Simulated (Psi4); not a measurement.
# NO2 (nitrogen dioxide) at U-wB97M-V/cc-pVTZ

What is the vertical doublet–quartet gap of NO2 (nitrogen dioxide) at U-wB97M-V/cc-pVTZ? 

The results are computed with Psi4 1.11.

4 further runs of the same task are left out: 4 that didn't finish.

**Measured values to compare with.**

NIST CCCBDB quotes, for the gas: dipole moment 0.32 D.

The runs below are set against these values where they give the same quantity.

## (1) The molecule

The species is NO2 (3 atoms), meant as a doublet with charge 0. As SMILES, `[O]N=O`. The coordinates come from a PBE0-D4/def2-TZVP relaxation.

Bond lengths: O1–N2 1.183 Å, N2–O3 1.183 Å. Angles: O1–N2–O3 134.8°.

## (2) The energy at U-wB97M-V/cc-pVTZ

The input, input.json:

```json
{
 "schema_name": "qcschema_input",
 "schema_version": 1,
 "molecule": {
  "schema_name": "qcschema_molecule",
  "schema_version": 2,
  "symbols": ["O", "N", "O"],
  "geometry": [0.39638895, -2.04504271, 0.00117163, -0.50166559, -0.0172154, -0.27569214, 0.10523885, 2.06225812, 0.27452051],
  "molecular_charge": 0,
  "molecular_multiplicity": 2,
  "fix_symmetry": "c1"
 },
 "driver": "energy",
 "model": {
  "method": "wb97m-v",
  "basis": "cc-pVTZ"
 },
 "keywords": {
  "reference": "uks",
  "puream": true,
  "e_convergence": 1e-09,
  "d_convergence": 1e-08,
  "scf_type": "pk",
  "dft_radial_points": 99,
  "dft_spherical_points": 590,
  "maxiter": 100
 }
}
```

Run with:

```
$ psi4 --qcschema input.json -n 1 --memory 2200MB
```

stdout:

```text
Psi4 1.11 release

   => Loading Basis Set <=

    Name: CC-PVTZ
    Role: ORBITAL
    Keyword: BASIS

         ---------------------------------------------------------
                                   SCF
                              UKS Reference
                        1 Threads,   2098 MiB Core
         ---------------------------------------------------------

  ==> Geometry <==

    Molecular point group: c1
    Full point group: Cs

    Geometry (in Bohr), charge = 0, multiplicity = 2:

       Center              X                  Y                   Z               Mass
    ------------   -----------------  -----------------  -----------------  -----------------
         O            0.323697396032    -2.054499410980     0.000000000000    15.994914619570
         N           -0.597205282400    -0.018037439818     0.000000000000    14.003074004430
         O            0.199138140399     2.070290655300    -0.000000000000    15.994914619570

  Running in c1 symmetry.

  Rotational constants: A =      8.37623  B =      0.44202  C =      0.41986 [cm^-1]
  Rotational constants: A = 251113.10132  B =  13251.45146  C =  12587.21352 [MHz]
  Nuclear repulsion =   65.620562330016966

  Charge       = 0
  Multiplicity = 2
  Electrons    = 23
  Nalpha       = 12
  Nbeta        = 11

  ==> Algorithm <==

  SCF Algorithm Type is PK.
  DIIS enabled.
  MOM disabled.
  Fractional occupation disabled.
  Guess Type is SAD.
  Energy threshold   = 1.00e-09
  Density threshold  = 1.00e-08
  Integral threshold = 1.00e-12

  ==> Primary Basis <==

  Basis Set: CC-PVTZ
    Blend: CC-PVTZ
    Number of shells: 30
    Number of basis functions: 90
    Number of Cartesian functions: 105
    Spherical Harmonics?: true
    Max angular momentum: 3

  ==> DFT Potential <==

   => LibXC <=

    Version 7.1.2

   => Composite Functional: WB97M-V <=

    wB97M-V Hyb-GGA Exchange-Correlation Functional

    Deriv               =              1
    GGA                 =           TRUE
    Meta                =           TRUE

    Exchange Hybrid     =           TRUE
    MP2 Hybrid          =          FALSE

   => Exchange-Correlation Functionals <=

    1.0000   wB97M-V exchange-correlation functional

   => Exact (HF) Exchange <=

    0.8500            HF,LR [omega = 0.3000]
    0.1500               HF

   => LibXC Density Thresholds  <==

    XC_HYB_MGGA_XC_WB97M_V:  1.00E-13

   => VV10 Non-Local Parameters <=

    VV10 B              =     6.0000E+00
    VV10 C              =     1.0000E-02

   => Molecular Quadrature <=

    Radial Scheme          =       TREUTLER
    Pruning Scheme         =           NONE
    Nuclear Scheme         =       TREUTLER

    Blocking Scheme        =         OCTREE
    BS radius alpha        =              1
    Pruning alpha          =              1
    Radial Points          =             99
    Spherical Points       =            590
    Total Points           =         165702
    Total Blocks           =           1304
    Max Points             =            256
    Max Functions          =             90
    Weights Tolerance      =       1.00E-15

  ==> Integral Setup <==

  Using in-core PK algorithm.
   Calculation information:
      Number of atoms:                   3
      Number of AO shells:              30
      Number of primitives:             78
      Number of atomic orbitals:       105
      Number of basis functions:        90

      Integral cutoff                 1.00e-12
      Number of threads:                 1

  Performing in-core PK
  Using 25159680 doubles for integral storage.
  We computed 108255 shell quartets total.
  Whereas there are 108345 unique shell quartets.

  Computing range-separated integrals for PK
  We computed 108255 wK shell quartets total.
  Whereas there are 108345 wK unique shell quartets.

  ==> DiskJK: Disk-Based J/K Matrices <==

    J tasked:                  Yes
    K tasked:                  Yes
    wK tasked:                 Yes
    Omega:               3.000E-01
    Memory [MiB]:              608
    Schwarz Cutoff:          1E-12

  Cached 100.0% of DFT collocation blocks in 0.942 [GiB].

  Minimum eigenvalue in the overlap matrix is 2.3291767366E-03.
  Reciprocal condition number of the overlap matrix is 5.2138241688E-04.
    Using symmetric orthogonalization.

  ==> Pre-Iterations <==

  SCF Guess: Superposition of Atomic Densities via on-the-fly atomic UHF (no occupation information).

   -------------------------
    Irrep   Nso     Nmo
   -------------------------
     A         90      90
   -------------------------
    Total      90      90
   -------------------------

  ==> Iterations <==

                        Total Energy        Delta E     RMS |[F,P]|

   @UKS iter SAD:  -204.71045312404266   -2.04710e+02   0.00000e+00
   @UKS iter   1:  -205.00648068133182   -2.96028e-01   5.93416e-03 ADIIS/DIIS
   @UKS iter   2:  -204.95329688962735    5.31838e-02   7.75401e-03 ADIIS/DIIS
   @UKS iter   3:  -205.09983158574133   -1.46535e-01   3.53010e-04 ADIIS/DIIS
   @UKS iter   4:  -205.10018751069865   -3.55925e-04   1.04731e-04 ADIIS/DIIS
   @UKS iter   5:  -205.10024004391406   -5.25332e-05   2.99039e-05 DIIS
   @UKS iter   6:  -205.10024563222871   -5.58831e-06   9.20933e-06 DIIS
   @UKS iter   7:  -205.10024684192996   -1.20970e-06   3.20439e-06 DIIS
   @UKS iter   8:  -205.10024696134616   -1.19416e-07   1.15732e-06 DIIS
   @UKS iter   9:  -205.10024697076332   -9.41716e-09   1.12064e-06 DIIS
   @UKS iter  10:  -205.10024697530994   -4.54662e-09   2.36867e-07 DIIS
   @UKS iter  11:  -205.10024697605729   -7.47349e-10   6.26803e-08 DIIS
   @UKS iter  12:  -205.10024697613466   -7.73639e-11   1.50262e-08 DIIS
   @UKS iter  13:  -205.10024697613866   -4.00746e-12   3.90915e-09 DIIS
  Energy and wave function converged.

  ==> Post-Iterations <==

   Electrons on quadrature grid:
      Nalpha   =   11.9999999900 ; deviation = -1.004e-08
      Nbeta    =   10.9999999849 ; deviation = -1.512e-08
      Ntotal   =   22.9999999748 ; deviation = -2.515e-08

   @Spin Contamination Metric:   3.287120945E-03
   @S^2 Expected:                7.500000000E-01
   @S^2 Observed:                7.532871209E-01
   @S   Expected:                5.000000000E-01
   @S   Observed:                5.000000000E-01

    Orbital Energies [Eh]
    ---------------------

    Alpha Occupied:

       1A    -19.442151     2A    -19.442130     3A    -14.755741
       4A     -1.425547     5A     -1.274778     6A     -0.795695
       7A     -0.698460     8A     -0.690423     9A     -0.688365
      10A     -0.491063    11A     -0.479887    12A     -0.381877

    Alpha Virtual:

      13A      0.018524    14A      0.296533    15A      0.374446
      16A      0.484356    17A      0.491251    18A      0.491440
      19A      0.578154    20A      0.635761    21A      0.683063
      22A      0.684825    23A      0.710332    24A      0.744543
      25A      0.750092    26A      1.011145    27A      1.011292
      28A      1.175922    29A      1.365280    30A      1.384411
      31A      1.426251    32A      1.550077    33A      1.580119
      34A      1.665170    35A      1.687451    36A      1.829516
      37A      2.053062    38A      2.142660    39A      2.250585
      40A      2.277263    41A      2.283623    42A      2.445967
      43A      2.931120    44A      2.974134    45A      3.294728
      46A      3.668812    47A      3.709028    48A      3.714818
      49A      3.769319    50A      3.783823    51A      3.810662
      52A      3.951204    53A      4.024188    54A      4.037899
      55A      4.256614    56A      4.367788    57A      4.390441
      58A      4.442369    59A      4.525607    60A      4.581440
      61A      4.680556    62A      4.739250    63A      5.153606
      64A      5.161481    65A      5.167346    66A      5.187374
      67A      5.194428    68A      5.498695    69A      5.578672
      70A      5.623610    71A      5.639619    72A      6.040103
      73A      6.263497    74A      6.264665    75A      6.307785
      76A      6.320428    77A      6.426364    78A      6.522141
      79A      6.596346    80A      6.624135    81A      6.657234
      82A      6.945342    83A      6.967983    84A      6.979217
      85A      7.123956    86A      7.329201    87A      7.650836
      88A      7.811827    89A     12.281350    90A     13.881095

    Beta Occupied:

       1A    -19.433340     2A    -19.433299     3A    -14.744881
       4A     -1.407351     5A     -1.253535     6A     -0.761948
       7A     -0.677276     8A     -0.662744     9A     -0.656268
      10A     -0.470701    11A     -0.445188

    Beta Virtual:

      12A     -0.046365    13A      0.036225    14A      0.304715
      15A      0.385586    16A      0.493802    17A      0.494857
      18A      0.506513    19A      0.586011    20A      0.639757
      21A      0.686441    22A      0.711904    23A      0.719633
      24A      0.747252    25A      0.760889    26A      1.024395
      27A      1.025396    28A      1.182741    29A      1.374608
      30A      1.391842    31A      1.437601    32A      1.557295
      33A      1.603710    34A      1.683706    35A      1.698452
      36A      1.843692    37A      2.059315    38A      2.157736
      39A      2.268573    40A      2.288146    41A      2.305961
      42A      2.469351    43A      2.945603    44A      3.024183
      45A      3.302475    46A      3.679338    47A      3.718639
      48A      3.750357    49A      3.799727    50A      3.814915
      51A      3.845654    52A      3.977330    53A      4.043871
      54A      4.045898    55A      4.286066    56A      4.385804
      57A      4.414416    58A      4.480255    59A      4.554468
      60A      4.601454    61A      4.700224    62A      4.775852
      63A      5.170283    64A      5.176311    65A      5.180270
      66A      5.208706    67A      5.215413    68A      5.522455
      69A      5.588987    70A      5.637067    71A      5.660446
      72A      6.074204    73A      6.284582    74A      6.293257
      75A      6.341361    76A      6.351063    77A      6.445276
      78A      6.546101    79A      6.618793    80A      6.656411
      81A      6.667620    82A      6.954884    83A      6.988193
      84A      6.997789    85A      7.136703    86A      7.355782
      87A      7.679887    88A      7.833501    89A     12.299929
      90A     13.900377

    Final Occupation by Irrep:
              A
    DOCC [    11 ]
    SOCC [     1 ]
    NA   [    12 ]
    NB   [    11 ]

  @UKS Final Energy:  -205.10024697613866

   => Energetics <=

    Nuclear Repulsion Energy =             65.6205623300169663
    One-Electron Energy =                -409.9727266722800323
    Two-Electron Energy =                 156.6135083084064945
    DFT Exchange-Correlation Energy =     -17.4570739187239141
    Empirical Dispersion Energy =           0.0000000000000000
    VV10 Nonlocal Energy =                  0.0954829764418145
    Total Energy =                       -205.1002469761386635

  UHF NO Occupations:
  HONO-2 :   10  A 1.9995751
  HONO-1 :   11  A 1.9990185
  HONO-0 :   12  A 1.0000000
  LUNO+0 :   13  A 0.0009815
  LUNO+1 :   14  A 0.0004249
  LUNO+2 :   15  A 0.0001201
  LUNO+3 :   16  A 0.0000473

Computation Completed

Properties will be evaluated at   0.000000,   0.000000,   0.000000 [a0]

Properties computed using the SCF density matrix

 Multipole Moments:

 ------------------------------------------------------------------------------------
     Multipole            Electronic (a.u.)      Nuclear  (a.u.)        Total (a.u.)
 ------------------------------------------------------------------------------------

 L = 1.  Multiply by 2.5417464519 to convert [e a0] to [Debye]
 Dipole X            :         -0.1408408            0.0022473           -0.1385935
 Dipole Y            :         -0.0042628            0.0000679           -0.0041950
 Dipole Z            :          0.0000000           -0.0000000            0.0000000
 Magnitude           :                                                    0.1386570

 ------------------------------------------------------------------------------------

	total time  =         54 seconds =       0.90 minutes

    Psi4 run time: 0:00:54.06
```

The result, in JSON:

```text
{
 "driver": "energy",
 "model": {
  "method": "wb97m-v",
  "basis": "cc-pVTZ"
 },
 "success": true,
 "return_result": -205.10024697613866,
 "properties": {
  "calcinfo_nbasis": 90,
  "calcinfo_nmo": 90,
  "calcinfo_nalpha": 12,
  "calcinfo_nbeta": 11,
  "calcinfo_natom": 3,
  "nuclear_repulsion_energy": 65.62056233001697,
  "return_energy": -205.10024697613866,
  "scf_one_electron_energy": -409.97272667228003,
  "scf_two_electron_energy": 156.6135083084065,
  "scf_vv10_energy": 0.09548297644181447,
  "scf_xc_energy": -17.457073918723914,
  "scf_dipole_moment": [-0.13859348135880642, -0.004194963799255116, 1.6574581144980573e-15],
  "scf_total_energy": -205.10024697613866,
  "scf_iterations": 13
 }
}
```

Run time: 56 s. Hardware: 1 thread of Intel Xeon Platinum 8259CL at 2.50GHz (Skylake/Cascade Lake), shared host; peak memory 1.4 GiB.

[end of part 1 of 2]
